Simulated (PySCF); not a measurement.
**BCl (SMILES [B]Cl) at M06-2X/def2-TZVPPD**

Aim: the vertical ionisation energy of BCl at M06-2X/def2-TZVPPD, from 2 runs. 

The calculation is run with PySCF 2.14.0.

2 further runs of the same task are left out: 2 set aside as unsound or not needed.

### Step 1. The structure to begin with

The species is BCl (2 atoms), meant as a singlet with charge 0. SMILES: `[B]Cl`. The coordinates come from a PBE0-D4/def2-TZVP relaxation.

Bond lengths: B1–Cl2 1.718 Å.

### Step 2. A single-point energy at M06-2X/def2-TZVPPD

The input, calc.py:

```python
# BCl
from pyscf import gto, dft

mol = gto.M(
    atom='''
B        0.000000       0.000000      -0.069660
Cl       0.000000       0.000000       1.648190
''',
    spin=0,
    verbose=4,
    charge=0,
    basis='def2-tzvppd',
    max_memory=1860,
)

calc0 = dft.RKS(mol)
calc0.xc = 'm06-2x'
calc0.grids.level = 5
calc0.conv_tol = 1e-10
calc0.kernel()
if not calc0.converged:
    calc0 = calc0.newton().run(calc0.mo_coeff, calc0.mo_occ)

e_final = calc0.e_tot
print(f'total energy: {e_final:.8f} hartree')
```

Launch:

```console
OMP_NUM_THREADS=1 python calc.py
```

What it wrote:

```text
PySCF version 2.14.0

[INPUT] num. atoms = 2
[INPUT] num. electrons = 22
[INPUT] charge = 0
[INPUT] spin (= nelec alpha-beta = 2S) = 0
[INPUT] symmetry False subgroup None
[INPUT] Mole.unit = angstrom
[INPUT] Symbol           X                Y                Z      unit          X                Y                Z       unit  Magmom
[INPUT]  1 B      0.000000000000   0.000000000000  -0.069660000000 AA    0.000000000000   0.000000000000  -0.131638321837 Bohr   0.0
[INPUT]  2 Cl     0.000000000000   0.000000000000   1.648190000000 AA    0.000000000000   0.000000000000   3.114627701247 Bohr   0.0

nuclear repulsion = 26.183929288471
number of shells = 30
number of NR pGTOs = 124
number of NR cGTOs = 88
basis = def2-tzvppd
ecp = {}

******** <class 'pyscf.dft.rks.RKS'> ********
method = RKS
initial guess = minao
damping factor = 0
level_shift factor = 0
DIIS = <class 'pyscf.scf.diis.CDIIS'>
diis_start_cycle = 1
diis_space = 8
diis_damp = 0
SCF conv_tol = 1e-10
SCF conv_tol_grad = None
SCF max_cycles = 50
direct_scf = True
direct_scf_tol = 1e-13
XC library pyscf.dft.libxc version 7.0.0
    S. Lehtola, C. Steigemann, M. J.T. Oliveira, and M. A.L. Marques.,  SoftwareX 7, 1–5 (2018)
XC functionals = m06-2x
    Y. Zhao and D. G. Truhlar.,  Theor. Chem. Acc. 120, 215 (2008)
    Y. Zhao and D. G. Truhlar.,  Theor. Chem. Acc. 120, 215 (2008)
radial grids:
    Treutler-Ahlrichs [JCP 102, 346 (1995); DOI:10.1063/1.469408] (M4) radial grids

becke partition: Becke, JCP 88, 2547 (1988); DOI:10.1063/1.454033
pruning grids: <function nwchem_prune>
grids dens level: 5
symmetrized grids: False
atomic radii adjust function: <function treutler_atomic_radii_adjust>
small_rho_cutoff = 0
Set gradient conv threshold to 1e-05
Initial guess from minao.
tot grids = 86208
init E= -485.07337988869
  HOMO = -0.258413856898596  LUMO = -0.0484465504107375  gap/eV = 5.71350
cycle= 1 E= -484.964968875945  delta_E= 0.108  |g|= 0.207  |ddm|= 1.01
  HOMO = -0.343660976239573  LUMO = -0.0608064440521307  gap/eV = 7.69686
cycle= 2 E= -484.964187901175  delta_E= 0.000781  |g|= 0.239  |ddm|= 0.367
  HOMO = -0.317086630556247  LUMO = -0.0382913942641752  gap/eV = 7.58640
cycle= 3 E= -484.980250760507  delta_E= -0.0161  |g|= 0.014  |ddm|= 0.184
  HOMO = -0.314885722825117  LUMO = -0.0354377755278574  gap/eV = 7.60417
cycle= 4 E= -484.98029902003  delta_E= -4.83e-05  |g|= 0.00314  |ddm|= 0.0256
  HOMO = -0.315610777589274  LUMO = -0.0360654798915116  gap/eV = 7.60682
cycle= 5 E= -484.980306063076  delta_E= -7.04e-06  |g|= 0.000675  |ddm|= 0.0105
  HOMO = -0.315475725672467  LUMO = -0.0359996726449954  gap/eV = 7.60493
cycle= 6 E= -484.980306342103  delta_E= -2.79e-07  |g|= 0.00025  |ddm|= 0.00217
  HOMO = -0.315500949848072  LUMO = -0.036038248337477  gap/eV = 7.60457
cycle= 7 E= -484.980306364456  delta_E= -2.24e-08  |g|= 5.07e-05  |ddm|= 0.000436
  HOMO = -0.315509430490728  LUMO = -0.0360418965662198  gap/eV = 7.60470
cycle= 8 E= -484.980306365577  delta_E= -1.12e-09  |g|= 9.14e-06  |ddm|= 0.000103
  HOMO = -0.315509435213606  LUMO = -0.0360418782872092  gap/eV = 7.60470
cycle= 9 E= -484.980306365615  delta_E= -3.83e-11  |g|= 7.66e-07  |ddm|= 1.54e-05
  HOMO = -0.31550939058295  LUMO = -0.0360418247088426  gap/eV = 7.60470
Extra cycle  E= -484.980306365616  delta_E= -6.82e-13  |g|= 3.82e-07  |ddm|= 2.95e-06
converged SCF energy = -484.980306365616
total energy: -484.98030637 hartree
```

Wall time 11 s (1 thread of Arm Neoverse V1, shared host); peak memory 0.45 GiB.

### Step 3. The doublet cation, same level

The input, input.py:

```python
from pyscf import gto, dft

mol = gto.M(
    atom=[
    ('B', (-0.000000, -0.000000, -0.069660)),
    ('Cl', (0.000000, 0.000000, 1.648190)),
],
    spin=1,
    charge=1,
    max_memory=1860,
    verbose=4,
    basis='def2-tzvppd',
)

myscf = dft.UKS(mol)
myscf.xc = 'm06-2x'
myscf.grids.level = 5
myscf.conv_tol = 1e-10
myscf.kernel()
if not myscf.converged:
    myscf = myscf.newton().run(myscf.mo_coeff, myscf.mo_occ)

e_tot = myscf.e_tot
print('E = %.10f Eh' % e_tot)
```

Launch:

```console
OMP_NUM_THREADS=1 python input.py
```

What it wrote:

```text
PySCF version 2.14.0

[INPUT] num. atoms = 2
[INPUT] num. electrons = 21
[INPUT] charge = 1
[INPUT] spin (= nelec alpha-beta = 2S) = 1
[INPUT] symmetry False subgroup None
[INPUT] Mole.unit = angstrom
[INPUT] Symbol           X                Y                Z      unit          X                Y                Z       unit  Magmom
[INPUT]  1 B      0.000000000000   0.000000000000  -0.069660000000 AA    0.000000000000   0.000000000000  -0.131638321837 Bohr   0.0
[INPUT]  2 Cl     0.000000000000   0.000000000000   1.648190000000 AA    0.000000000000   0.000000000000   3.114627701247 Bohr   0.0

nuclear repulsion = 26.183929288471
number of shells = 30
number of NR pGTOs = 124
number of NR cGTOs = 88
basis = def2-tzvppd
ecp = {}

******** <class 'pyscf.dft.uks.UKS'> ********
method = UKS
initial guess = minao
damping factor = 0
level_shift factor = 0
DIIS = <class 'pyscf.scf.diis.CDIIS'>
diis_start_cycle = 1
diis_space = 8
diis_damp = 0
SCF conv_tol = 1e-10
SCF conv_tol_grad = None
SCF max_cycles = 50
direct_scf = True
direct_scf_tol = 1e-13
number electrons alpha = 11  beta = 10
XC library pyscf.dft.libxc version 7.0.0
    S. Lehtola, C. Steigemann, M. J.T. Oliveira, and M. A.L. Marques.,  SoftwareX 7, 1–5 (2018)
XC functionals = m06-2x
    Y. Zhao and D. G. Truhlar.,  Theor. Chem. Acc. 120, 215 (2008)
    Y. Zhao and D. G. Truhlar.,  Theor. Chem. Acc. 120, 215 (2008)
radial grids:
    Treutler-Ahlrichs [JCP 102, 346 (1995); DOI:10.1063/1.469408] (M4) radial grids

becke partition: Becke, JCP 88, 2547 (1988); DOI:10.1063/1.454033
pruning grids: <function nwchem_prune>
grids dens level: 5
symmetrized grids: False
atomic radii adjust function: <function treutler_atomic_radii_adjust>
small_rho_cutoff = 0
Set gradient conv threshold to 1e-05
tot grids = 86208
init E= -485.07337988869
[... the frontier-level lines of each cycle are left out ...]


cycle= 1 E= -484.531567382323  delta_E= 0.542  |g|= 0.279  |ddm|= 0.817
cycle= 2 E= -484.523582355845  delta_E= 0.00799  |g|= 0.386  |ddm|= 0.598
cycle= 3 E= -484.61044085065  delta_E= -0.0869  |g|= 0.0595  |ddm|= 0.307
cycle= 4 E= -484.611911932387  delta_E= -0.00147  |g|= 0.0183  |ddm|= 0.0957
cycle= 5 E= -484.612158262687  delta_E= -0.000246  |g|= 0.0125  |ddm|= 0.0548
cycle= 6 E= -484.612234855897  delta_E= -7.66e-05  |g|= 0.00426  |ddm|= 0.0365
cycle= 7 E= -484.612255951658  delta_E= -2.11e-05  |g|= 0.00165  |ddm|= 0.00938
cycle= 8 E= -484.612261927624  delta_E= -5.98e-06  |g|= 0.000506  |ddm|= 0.00555
cycle= 9 E= -484.612262697672  delta_E= -7.7e-07  |g|= 0.000203  |ddm|= 0.00188
cycle= 10 E= -484.612262769319  delta_E= -7.16e-08  |g|= 4.54e-05  |ddm|= 0.000456
cycle= 11 E= -484.612262775991  delta_E= -6.67e-09  |g|= 1.06e-05  |ddm|= 0.000165
cycle= 12 E= -484.612262776122  delta_E= -1.31e-10  |g|= 7.25e-06  |ddm|= 2.07e-05
cycle= 13 E= -484.612262776158  delta_E= -3.59e-11  |g|= 8.91e-07  |ddm|= 8.79e-06
Extra cycle  E= -484.612262776157  delta_E= 6.82e-13  |g|= 7.07e-07  |ddm|= 1.67e-06
converged SCF energy = -484.612262776157  <S^2> = 0.75713843  2S+1 = 2.0071257
E = -484.6122627762 Eh
```

It took 27 s on 1 thread of Arm Neoverse V1, shared host; peak memory 0.46 GiB.

### Step 4. Outcome

Level: M06-2X/def2-TZVPPD.

```
                                          quantity          value
                         singlet BCl: total energy  -484.98031 Eh
                        singlet BCl: dipole moment         1.42 D
                          singlet BCl: HOMO energy       -8.59 eV
                          singlet BCl: LUMO energy       -0.98 eV
                        singlet BCl: HOMO–LUMO gap        7.60 eV
                      doublet cation: total energy  -484.61226 Eh
doublet cation: HOMO energy (highest over α and β)      -18.77 eV
 doublet cation: LUMO energy (lowest over α and β)      -13.81 eV
                              doublet cation: ⟨S²⟩          0.757
vertical ionisation energy (to the doublet cation)      10.015 eV
```

The vertical ionisation energy comes to 10.01 eV (231 kcal/mol). −ε(HOMO) before ionisation, 8.59 eV, is 1.43 eV below this ionisation energy.
